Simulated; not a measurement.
ZrB2 in space group P6/mmm (No. 191; Zr on 1a, B on 2d) is relaxed with the unnamed program at the PBE level (PAW). What lattice parameters of the conventional cell result?

a = 3.171 Å, c = 3.543 Å.

Is it a metal or does it have a gap at this level?

No gap at this level.

Measured, for comparison: a (Å) 3.170 [room temperature; as given in Yanhui Zhang, Alessandro Lunghi, Stefano Sanvito, Acta Materialia (2020), arXiv:1911.03307] against 3.171; c (Å) 3.532 [room temperature; as given in Yanhui Zhang, Alessandro Lunghi, Stefano Sanvito, Acta Materialia (2020), arXiv:1911.03307] against 3.543. The calculation is for a static lattice.

The PBE relaxation kept the symmetry of its start. No spin polarisation was allowed. Scalar-relativistic: spin–orbit coupling is off unless named, which matters more the heavier the elements.

Potentials: the earlier of the program's two PAW sets.
